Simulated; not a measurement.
# BNH+ (quintet): correlated methods under varied settings, part 2 of 2

Gaussian basis; the settings change from run to run. Earlier steps stand in the parts before.

**7. CCSDTQ on ROHF/STO-3G**

in.yaml

```yaml
crystal:
  periodic: [false, false, false]
  atoms:
    - {symbol: B, position_ang: [0.000000, -0.185227, 0.772970]}
    - {symbol: N, position_ang: [0.000000, 0.087426, -0.705019]}
    - {symbol: H, position_ang: [0.000000, 0.771807, 1.506451]}
basis:
  gaussian: {orbitals: STO-3G}
total_charge: 1
magnetization: {spin_polarized: false, initial_magnetization: 4}
correlation: {method: ccsdtq, electrons: valence}
```

Run with:

```
$ dft run in.yaml --threads 1 --pin off --events-out ev --progress --plain --max-ram 2393MiB
```

The program printed:

```text
Functional definition: HF
  name "HF"
  cite "Fock, Z. Phys. 61, 126 (1930) doi:10.1007/BF01340294"
  parent pbe
  exchange = exact_x
  correlation = 0
167 factors; integrals over basis functions are off by at most 2.4e-8 eV
mean field evaluation 1: about -2126.8378 eV, gradient 7.0e0 eV
mean field evaluation 2: about -2126.8698 eV, gradient 7.0e0 eV
mean field evaluation 4: about -2128.6880 eV, gradient 3.5e0 eV
mean field evaluation 8: about -2128.9938 eV, gradient 3.6e-2 eV
mean field evaluation 16: about -2128.6611 eV, gradient 3.5e0 eV
mean field evaluation 32: about -2126.4018 eV, gradient 1.6e-4 eV
mean field -2128.99254473 eV, -78.2390329357 hartree, gradient 1.7e-6 eV, S^2 6.000000; 1 other end points of the search recorded, 0 dependent functions left out
mean field evaluation 64: about -2128.8148 eV, gradient 2.4e0 eV
determinant -2128.99254473 eV, -78.2390329357 hartree, with singles and doubles -2130.06327182 eV, -78.2783814307 hartree
determinant -2126.40176762 eV, -78.1438236330 hartree, with singles and doubles -2127.65260694 eV, -78.1897911302 hartree
2 core orbitals not correlated: weight in the atoms' cores, before any rotation towards them, 1.000 or more for the frozen orbitals, at most 0.000 for the correlated occupied ones
reference -2128.99254473 eV, -78.2390329357 hartree; 6, 2 occupied and 3, 7 virtual orbitals, 167 factors
second order -0.65139515 eV of doubles, -0.01604551 eV of singles
cycle   1  -0.88671837 eV  change   -2.2e-1 eV  update   4.4e-2
cycle   2  -1.05594699 eV  change   -1.7e-1 eV  update   2.5e-2
cycle   3  -1.08475641 eV  change   -2.9e-2 eV  update   1.1e-2
cycle   4  -1.09498338 eV  change   -1.0e-2 eV  update   5.6e-3
cycle   5  -1.09746573 eV  change   -2.5e-3 eV  update   2.9e-3
cycle   6  -1.09690886 eV  change    5.6e-4 eV  update   1.2e-3
cycle   7  -1.09737281 eV  change   -4.6e-4 eV  update   5.7e-4
cycle   8  -1.09775759 eV  change   -3.8e-4 eV  update   2.3e-4
cycle   9  -1.09763511 eV  change    1.2e-4 eV  update   9.9e-5
cycle  10  -1.09767281 eV  change   -3.8e-5 eV  update   4.4e-5
cycle  11  -1.09766192 eV  change    1.1e-5 eV  update   2.2e-5
cycle  12  -1.09766924 eV  change   -7.3e-6 eV  update   8.5e-6
cycle  13  -1.09766493 eV  change    4.3e-6 eV  update   3.7e-6
cycle  14  -1.09766352 eV  change    1.4e-6 eV  update   1.7e-6
cycle  15  -1.09766376 eV  change   -2.4e-7 eV  update   7.9e-7
Total energy: -2130.09020849 eV, -78.2793713350 hartree
```

Run time: 7.5 s. Hardware: 1 thread of Arm Neoverse V1, shared host.

From the report: correlation -1.0977 eV; T1 0.022; largest double amplitude 0.06.

**8. MP2 on UHF/6-31G**

in.yaml

```yaml
crystal:
  periodic: [false, false, false]
  atoms:
    - {symbol: B, position_ang: [0.000000, -0.185227, 0.772970]}
    - {symbol: N, position_ang: [0.000000, 0.087426, -0.705019]}
    - {symbol: H, position_ang: [0.000000, 0.771807, 1.506451]}
basis:
  gaussian: {orbitals: 6-31G, point_charges: [{charge: -1.00, position_ang: [3.532, -0.349, -0.800]}]}
total_charge: 1
magnetization: {spin_polarized: true, initial_magnetization: 4}
correlation: {method: mp2, electrons: outside_noble_gas}
scf: {lower_state_search: off}
output: {forces: true}
```

The command is unchanged.

The program printed:

```text
Functional definition: HF
  name "HF"
  cite "Fock, Z. Phys. 61, 126 (1930) doi:10.1007/BF01340294"
  parent pbe
  exchange = exact_x
  correlation = 0
these checks for a lower state are left out or cut short: starts, cluster_reference, orbital_swaps, neighbouring_geometries, increment
290 factors; integrals over basis functions are off by at most 2.7e-4 eV
mean field evaluation 1: about -2156.2007 eV, gradient 1.0e1 eV
mean field evaluation 2: about -2156.2086 eV, gradient 1.0e1 eV
mean field evaluation 4: about -2157.8024 eV, gradient 2.7e0 eV
mean field evaluation 8: about -2158.0683 eV, gradient 1.2e-1 eV
mean field -2158.06858973 eV, -79.3075578811 hartree, gradient 3.2e-6 eV, S^2 6.005565; 0 other end points of the search recorded, 0 dependent functions left out
2 core orbitals not correlated: weight in the atoms' cores, before any rotation towards them, 1.000 or more for the frozen orbitals, at most 0.000 for the correlated occupied ones
reference -2158.06858973 eV, -79.3075578811 hartree; 6, 2 occupied and 12, 16 virtual orbitals, 290 factors
second order -1.50762175 eV of doubles, -0.00000000 eV of singles
the calculation of the forces begins
Total energy: -2159.57621148 eV, -79.3629619587 hartree
Atom 0 at     0.000000    -0.185227     0.772970 Å, force     0.349627    -1.095753     4.692798 eV/Å
Atom 1 at     0.000000     0.087426    -0.705019 Å, force     0.648648     1.043946    -4.322213 eV/Å
Atom 2 at     0.000000     0.771807     1.506451 Å, force     0.088395    -0.072604    -0.601457 eV/Å
Dipole moment:     0.100452     0.060411    -0.114325 e Å
Checks for a lower state left out: starts, cluster_reference, orbital_swaps, neighbouring_geometries, increment
```

Run time: 0.18 s. Hardware: 1 thread of Arm Neoverse V1, shared host.

From the report: ⟨S²⟩ of the determinant 6.006 (pure quintet: 6.00).

**9. CCSD(T) on UHF/def2-SVPD**

in.yaml

```yaml
crystal:
  periodic: [false, false, false]
  atoms:
    - {symbol: B, position_ang: [0.000000, -0.185227, 0.772970]}
    - {symbol: N, position_ang: [0.000000, 0.087426, -0.705019]}
    - {symbol: H, position_ang: [0.000000, 0.771807, 1.506451]}
basis:
  gaussian: {orbitals: def2-SVPD}
total_charge: 1
magnetization: {spin_polarized: true, initial_magnetization: 4}
correlation: {method: ccsd_t, electrons: all}
scf: {lower_state_search: off}
```

Launched as before.

The program printed:

```text
Functional definition: HF
  name "HF"
  cite "Fock, Z. Phys. 61, 126 (1930) doi:10.1007/BF01340294"
  parent pbe
  exchange = exact_x
  correlation = 0
these checks for a lower state are left out or cut short: stability, starts, cluster_reference, orbital_swaps, neighbouring_geometries, increment
473 factors; integrals over basis functions are off by at most 1.1e-3 eV
mean field evaluation 1: about -2151.1004 eV, gradient 1.0e1 eV
mean field evaluation 2: about -2151.1123 eV, gradient 1.0e1 eV
mean field evaluation 4: about -2152.5239 eV, gradient 2.6e0 eV
mean field evaluation 8: about -2152.8119 eV, gradient 1.8e-1 eV
mean field -2152.81264766 eV, -79.1144055726 hartree, gradient 1.9e-6 eV, S^2 6.006527; 0 other end points of the search recorded, 0 dependent functions left out
reference -2152.81264766 eV, -79.1144055726 hartree; 8, 4 occupied and 40, 44 virtual orbitals, 473 factors
second order -3.22229800 eV of doubles, -0.00000000 eV of singles
cycle   1  -3.75513021 eV  change   -5.3e-1 eV  update   5.5e-2
cycle   2  -3.97623929 eV  change   -2.2e-1 eV  update   2.8e-2
cycle   3  -4.01361261 eV  change   -3.7e-2 eV  update   1.7e-2
cycle   4  -4.02312543 eV  change   -9.5e-3 eV  update   9.5e-3
cycle   5  -4.03247359 eV  change   -9.3e-3 eV  update   5.1e-3
cycle   6  -4.03269140 eV  change   -2.2e-4 eV  update   1.9e-3
cycle   7  -4.03377654 eV  change   -1.1e-3 eV  update   7.5e-4
cycle   8  -4.03376821 eV  change    8.3e-6 eV  update   3.0e-4
cycle   9  -4.03372010 eV  change    4.8e-5 eV  update   1.4e-4
cycle  10  -4.03378108 eV  change   -6.1e-5 eV  update   5.1e-5
cycle  11  -4.03377047 eV  change    1.1e-5 eV  update   2.4e-5
cycle  12  -4.03376929 eV  change    1.2e-6 eV  update   1.0e-5
perturbative correction -0.09285579 eV, -0.0034123874 hartree
Total energy: -2156.93927273 eV, -79.2660562470 hartree
Checks for a lower state left out: stability, starts, cluster_reference, orbital_swaps, neighbouring_geometries, increment
```

Wall time 1.2 s (1 thread of Arm Neoverse V1, shared host).

From the report: ⟨S²⟩ of the determinant 6.007 (pure quintet: 6.00); correlation -4.1266 eV; T1 0.028; largest double amplitude 0.04.

**10. BCCD(T)/6-31G**

in.yaml

```yaml
crystal:
  periodic: [false, false, false]
  atoms:
    - {symbol: B, position_ang: [0.000000, -0.185227, 0.772970]}
    - {symbol: N, position_ang: [0.000000, 0.087426, -0.705019]}
    - {symbol: H, position_ang: [0.000000, 0.771807, 1.506451]}
basis:
  gaussian: {orbitals: 6-31G}
total_charge: 1
magnetization: {spin_polarized: false, initial_magnetization: 4}
hamiltonian: {xc: {name: r2SCAN}}
correlation: {method: bccd_t, electrons: valence}
scf: {lower_state_search: full}
output: {forces: true}
```

Same command.

The program printed:

```text
Functional definition: r2SCAN
  name "r2SCAN"
  cite "Furness, Kaplan, Ning, Perdew & Sun, J. Phys. Chem. Lett. 11, 8208 (2020) doi:10.1021/acs.jpclett.0c02405"
  cite "Furness, Kaplan, Ning, Perdew & Sun, J. Phys. Chem. Lett. 11, 9248 (2020) doi:10.1021/acs.jpclett.0c03077"
  parent r2scan
  parameter k0 = 0.174
  parameter k1 = 0.065
  parameter a1 = 4.9479
  exchange = r2scan_x(k0 = k0, k1 = k1, a1 = a1)
  correlation = r2scan_c
290 factors; integrals over basis functions are off by at most 2.7e-4 eV
mean field evaluation 1: about -2157.3528 eV, gradient 3.2e1 eV
mean field evaluation 2: about -2157.3413 eV, gradient 3.2e1 eV
mean field evaluation 4: about -2162.1484 eV, gradient 4.1e0 eV
mean field evaluation 8: about -2162.4111 eV, gradient 3.6e-1 eV
mean field evaluation 16: about -2162.4118 eV, gradient 3.0e-5 eV
mean field evaluation 32: about -2109.1666 eV, gradient 8.9e1 eV
mean field evaluation 64: about -2162.4118 eV, gradient 3.0e-4 eV
mean field evaluation 96: about -2162.4117 eV, gradient 8.8e-2 eV
mean field evaluation 128: about -2162.3732 eV, gradient 3.3e0 eV
mean field -2162.41178692 eV, -79.4671674341 hartree, gradient 9.7e-6 eV, S^2 6.000000; 6 other end points of the search recorded, 0 dependent functions left out
2 core orbitals not correlated: weight in the atoms' cores, before any rotation towards them, 1.000 or more for the frozen orbitals, at most 0.000 for the correlated occupied ones
reference -2153.46976363 eV, -79.1385541392 hartree; 6, 2 occupied and 12, 16 virtual orbitals, 290 factors
second order -1.89364937 eV of doubles, -0.31504131 eV of singles
cycle   1  -2.49667813 eV  change   -2.8e-1 eV  update   4.7e-2
cycle   2  -2.63286167 eV  change   -1.4e-1 eV  update   2.1e-2
cycle   3  -2.65624289 eV  change   -2.3e-2 eV  update   8.2e-3
cycle   4  -2.65719049 eV  change   -9.5e-4 eV  update   3.9e-3
cycle   5  -2.65638312 eV  change    8.1e-4 eV  update   1.5e-3
cycle   6  -2.65599386 eV  change    3.9e-4 eV  update   7.3e-4
cycle   7  -2.65552524 eV  change    4.7e-4 eV  update   3.8e-4
cycle   8  -2.65541683 eV  change    1.1e-4 eV  update   1.7e-4
cycle   9  -2.65536426 eV  change    5.3e-5 eV  update   6.1e-5
cycle  10  -2.65535087 eV  change    1.3e-5 eV  update   2.6e-5
cycle  11  -2.65534703 eV  change    3.8e-6 eV  update   1.0e-5
cycle  12  -2.65534656 eV  change    4.8e-7 eV  update   4.7e-6
cycle  13  -2.65534659 eV  change   -3.8e-8 eV  update   1.9e-6
cycle  14  -2.65534675 eV  change   -1.5e-7 eV  update   6.7e-7
perturbative correction -0.04444164 eV, -0.0016332000 hartree
the calculation of the forces begins
mean field evaluation 160: about -2162.4118 eV, gradient 9.7e-6 eV
Total energy: -2156.16955201 eV, -79.2377695323 hartree
Atom 0 at     0.000000    -0.185227     0.772970 Å, force     0.000000    -1.645449     4.829847 eV/Å
Atom 1 at     0.000000     0.087426    -0.705019 Å, force     0.000000     1.237173    -4.519795 eV/Å
Atom 2 at     0.000000     0.771807     1.506451 Å, force    -0.000000     0.408276    -0.310051 eV/Å
Dipole moment:    -0.000000     0.092869    -0.017075 e Å
```

It took 4.3 s on 1 thread of Arm Neoverse V1, shared host.

From the report: correlation -2.6998 eV; largest double amplitude 0.05.

**11. All runs side by side**

Where basis and cores are those of an earlier FCI/6-31G run (-2156.2091 eV), and the state is the same kind, the miss against it is given.

| level | correlated | functions | energy (eV) | from FCI (meV) | time |
| --- | --- | --- | --- | --- | --- |
| CASSCF(4,6)/6-31G |  | 20 | -2154.0959 | 2113.2 | 0.24 s |
| CASSCF(4,6)/6-31G |  | 20 | -2154.0960 | 2113.1 | 0.3 s |
| CCSDT on ROHF/STO-3G (relativity set) | valence | 11 | -2130.8247 |  | 0.57 s |
| CISD/6-31G | outside noble gas | 20 | -2156.1158 | 93.3 | 0.69 s |
| NEVPT2(6,8)/6-31G (mean of several states, beside a point charge) | outside noble gas | 20 | -2156.5096 |  | 2.4 s |
| CCSDTQ on ROHF/STO-3G | valence | 11 | -2130.0902 |  | 7.5 s |
| MP2 on UHF/6-31G (beside a point charge) | outside noble gas | 20 | -2159.5762 |  | 0.18 s |
| CCSD(T) on UHF/def2-SVPD | all | 48 | -2156.9393 |  | 1.2 s |
| BCCD(T)/6-31G (on r2SCAN orbitals) | valence | 20 | -2156.1696 | 39.5 | 4.3 s |

**12. What came out**

This closing draws on all 2 parts.

| quantity | value |
| --- | --- |
| runs | 9 |
| quickest | MP2 on UHF/6-31G (beside a point charge), 0.18 s |
| slowest | CCSDTQ on ROHF/STO-3G, 7.5 s |

**Reading.** Total energies in different bases, with other cores or another treatment of relativity can't be set against each other. CCSDTQ on ROHF/STO-3G took 42 times as long as MP2 on UHF/6-31G (beside a point charge); the jobs differ in more than the method. Among the correlated runs with a miss given, it spans +40 to +93 meV. Hartree-Fock, CASSCF and CASCI lack dynamic correlation by design. Cores frozen from Kohn-Sham orbitals shift the total energy.
